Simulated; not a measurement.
**The cluster K2H2: one molecule under many settings**

How do the results and run time of the cluster K2H2 respond when the settings are drawn wide?

Method: the settings change from run to run; program: unnamed code, Gaussian basis.

1 further run of the same task is left out (set aside as unsound or not needed).

## (1) The geometry

The structure was relaxed beforehand with r2SCAN-D4 in a triple-zeta def2 set.

4 atoms, charge 0, spin multiplicity 1.

Atoms are counted from 1 here; the program's logs count them from 0.

Bond lengths: K1–K2 3.590 Å, K1–H3 2.492 Å, K1–H4 2.494 Å, K2–H3 2.494 Å, K2–H4 2.492 Å. Angles: K2–K1–H3 44.0°, K2–K1–H4 43.9°, H3–K1–H4 87.9°, K1–K2–H3 43.9°, K1–K2–H4 44.0°, H3–K2–H4 87.9°, K1–H3–K2 92.1°, K1–H4–K2 92.1°.

## (2) r2SCAN50/def2-TZVPD

Options: atoms shaken by 0.03 Å.

in.yaml reads:

```yaml
crystal:
  periodic: [false, false, false]
  atoms:
    - {symbol: K, position_ang: [-1.782759, 0.229427, 0.134124]}
    - {symbol: K, position_ang: [1.792916, -0.196582, -0.172845]}
    - {symbol: H, position_ang: [-0.234960, -1.695259, 0.084061]}
    - {symbol: H, position_ang: [0.199522, 1.726279, -0.083765]}
basis:
  gaussian: {orbitals: def2-TZVPD}
hamiltonian: {xc: {name: r2SCAN50}}
scf: {omitted_lower_state_checks: [starts]}
output: {forces: true}
```

On the command line:

```
dft run in.yaml --threads 4 --pin off --events-out ev --progress --plain --max-ram 3916MiB
```

The program printed:

```text
Functional definition: r2SCAN50
  name "r2SCAN50"
  cite "Bursch, Neugebauer, Ehlert & Grimme, J. Chem. Phys. 156, 134105 (2022) doi:10.1063/5.0086040"
  cite "Furness, Kaplan, Ning, Perdew & Sun, J. Phys. Chem. Lett. 11, 8208 (2020) doi:10.1021/acs.jpclett.0c02405"
  cite "Furness, Kaplan, Ning, Perdew & Sun, J. Phys. Chem. Lett. 11, 9248 (2020) doi:10.1021/acs.jpclett.0c03077"
  parent r2scan
  parameter a = 0.5
  parameter k0 = 0.174
  parameter k1 = 0.065
  parameter a1 = 4.9479
  exchange = (1 - a)*r2scan_x(k0 = k0, k1 = k1, a1 = a1) + a*exact_x
  correlation = r2scan_c
these checks for a lower state are left out or cut short: starts
826 factors; integrals over basis functions are off by at most 3.4e-4 eV
mean field evaluation 1: about -32677.8731 eV, gradient 1.7e1 eV
mean field evaluation 2: about -32678.9544 eV, gradient 7.4e0 eV
mean field evaluation 4: about -32679.0969 eV, gradient 1.0e0 eV
mean field evaluation 8: about -32679.1335 eV, gradient 3.1e-2 eV
mean field -32679.13355251 eV, -1200.9360073425 hartree, gradient 3.0e-5 eV, S^2 0.000000; 0 other end points of the search recorded, 0 dependent functions left out
the calculation of the forces begins
reference -32679.13356800 eV, -1200.9360079117 hartree; 20, 20 occupied and 70, 70 virtual orbitals, 826 factors
Total energy: -32679.13356800 eV, -1200.9360079117 hartree
Atom 0 at    -1.782759     0.229427     0.134124 Å, force     0.037063     0.019804     0.003746 eV/Å
Atom 1 at     1.792916    -0.196582    -0.172845 Å, force    -0.138142    -0.016959     0.021721 eV/Å
Atom 2 at    -0.234960    -1.695259     0.084061 Å, force     0.083500     0.021331    -0.016595 eV/Å
Atom 3 at     0.199522     1.726279    -0.083765 Å, force     0.017579    -0.024177    -0.008872 eV/Å
Dipole moment:     0.034426     0.001895    -0.026964 e Å
Checks for a lower state left out: starts
```

Wall time 4 s (4 threads of Arm Neoverse N1, shared host).

Largest force 0.141 eV/Å, dipole 0.21 D.

## (3) wB97/STO-3G

in.yaml reads:

```yaml
crystal:
  periodic: [false, false, false]
  atoms:
    - {symbol: K, position_ang: [-1.775905, 0.219692, 0.142810]}
    - {symbol: K, position_ang: [1.776015, -0.219667, -0.141435]}
    - {symbol: H, position_ang: [-0.209868, -1.716107, 0.047892]}
    - {symbol: H, position_ang: [0.209757, 1.716081, -0.049266]}
basis:
  gaussian: {orbitals: STO-3G}
hamiltonian: {xc: {name: wB97}}
scf: {omitted_lower_state_checks: [starts]}
```

Launched as before.

The program printed, cut to the lines that bear on the results:

```text
Functional definition: wB97
  name "wB97"
  cite "Chai & Head-Gordon, J. Chem. Phys. 128, 084106 (2008) doi:10.1063/1.2834918"
  cite "Becke, J. Chem. Phys. 107, 8554 (1997) doi:10.1063/1.475007"
[...]
  # The coefficients of nought are those of the uniform gas.
[...]
      + integral(e_c_pw_opposite_spin*poly(b97_u_opposite, 1, cos1, cos2, cos3, cos4))
[...]
345 factors; integrals over basis functions are off by at most 2.9e-4 eV
140 factors; integrals over basis functions are off by at most 1.2e-5 eV
[...]
mean field -32345.32437494 eV, -1188.6687463308 hartree, gradient 8.8e-5 eV, S^2 0.000000; 0 other end points of the search recorded, 0 dependent functions left out
reference -32345.32436617 eV, -1188.6687460084 hartree; 20, 20 occupied and 8, 8 virtual orbitals, 345 factors
Total energy: -32345.32436617 eV, -1188.6687460084 hartree
Checks for a lower state left out: starts
```

Wall time 1.3 s (4 threads of Arm Neoverse N1, shared host).

## (4) wB97X/def2-mTZVPP

This run has unrestricted orbitals.

in.yaml, as its differences from that of step 3:

```diff
@@ -8,4 +8,4 @@
 basis:
-  gaussian: {orbitals: STO-3G}
-hamiltonian: {xc: {name: wB97}}
-scf: {omitted_lower_state_checks: [starts]}
+  gaussian: {orbitals: def2-mTZVPP}
+magnetization: {spin_polarized: true, initial_magnetization: 0}
+hamiltonian: {xc: {name: wB97X}}
```

Launched as before.

The program printed, cut to the lines that bear on the results:

```text
Functional definition: wB97X
  name "wB97X"
  cite "Chai & Head-Gordon, J. Chem. Phys. 128, 084106 (2008) doi:10.1063/1.2834918"
  cite "Becke, J. Chem. Phys. 107, 8554 (1997) doi:10.1063/1.475007"
[...]
  # The coefficients of nought are those of the uniform gas.
[...]
      + exact_x_lr(omega)
[...]
      + integral(e_c_pw_opposite_spin*poly(b97_u_opposite, 1, cos1, cos2, cos3, cos4))
540 factors; integrals over basis functions are off by at most 2.3e-4 eV
167 factors; integrals over basis functions are off by at most 2.2e-4 eV
[...]
mean field -32680.68300140 eV, -1200.9929485388 hartree, gradient 4.9e-5 eV, S^2 0.000000; 0 other end points of the search recorded, 0 dependent functions left out
reference -32680.68296224 eV, -1200.9929470997 hartree; 20, 20 occupied and 26, 26 virtual orbitals, 540 factors
Total energy: -32680.68296224 eV, -1200.9929470997 hartree
```

Wall time 4.5 s (4 threads of Arm Neoverse N1, shared host).

⟨S²⟩ 0.000.

## (5) wPBEh/6-31G*

This run has atoms shaken by 0.03 Å.

in.yaml reads:

```yaml
crystal:
  periodic: [false, false, false]
  atoms:
    - {symbol: K, position_ang: [-1.776997, 0.181108, 0.107127]}
    - {symbol: K, position_ang: [1.774945, -0.246471, -0.174669]}
    - {symbol: H, position_ang: [-0.208499, -1.716183, 0.011195]}
    - {symbol: H, position_ang: [0.230075, 1.771329, -0.035750]}
basis:
  gaussian: {orbitals: "6-31G*"}
hamiltonian: {xc: {name: wPBEh}}
```

Same command.

The program printed, cut to the lines that bear on the results:

```text
Functional definition: wPBEh
  name "wPBEh"
  cite "Heyd, Scuseria & Ernzerhof, J. Chem. Phys. 118, 8207 (2003) doi:10.1063/1.1564060"
  cite "Krukau, Vydrov, Izmaylov & Scuseria, J. Chem. Phys. 125, 224106 (2006) doi:10.1063/1.2404663"
  cite "Heyd & Scuseria, J. Chem. Phys. 120, 7274 (2004) doi:10.1063/1.1668634"
  cite "Ernzerhof & Perdew, J. Chem. Phys. 109, 3313 (1998) doi:10.1063/1.476928"
  cite "Perdew, Burke & Ernzerhof, Phys. Rev. Lett. 77, 3865 (1996) doi:10.1103/PhysRevLett.77.3865"
  parent pbe
[...]
752 factors; integrals over basis functions are off by at most 4.9e-4 eV
110 factors; integrals over basis functions are off by at most 6.4e-5 eV
[...]
mean field -32670.91681904 eV, -1200.6340479568 hartree, gradient 4.0e-6 eV, S^2 0.000000; 0 other end points of the search recorded, 0 dependent functions left out
reference -32670.91687377 eV, -1200.6340499682 hartree; 20, 20 occupied and 54, 54 virtual orbitals, 752 factors
Total energy: -32670.91687377 eV, -1200.6340499682 hartree
```

Run time: 1.6 s. Hardware: 4 threads of Arm Neoverse N1, shared host.

## (6) The runs in one table

```tsv
level	charge	multiplicity	geometry	functions	energy (eV)	time
r2SCAN50/def2-TZVPD	0	1	shaken	90	-32679.134	4 s
wB97/STO-3G	0	1	relaxed	28	-32345.324	1.3 s
wB97X/def2-mTZVPP	0	1	relaxed	46	-32680.683	4.5 s
wPBEh/6-31G*	0	1	shaken	74	-32670.917	1.6 s
```

## (7) Summary of results

| quantity | value |
| --- | --- |
| runs | 4 |
| quickest | wB97/STO-3G, 1.3 s |
| slowest | wB97X/def2-mTZVPP, 4.5 s |
| spread of total energies, same state and geometry | 335.4 eV |

**Reading.** Run time spans a factor of 4, from wB97/STO-3G to wB97X/def2-mTZVPP. The jobs differ in tasks and options as well as level. The totals spread over 335 eV; they can't be compared across methods or bases.
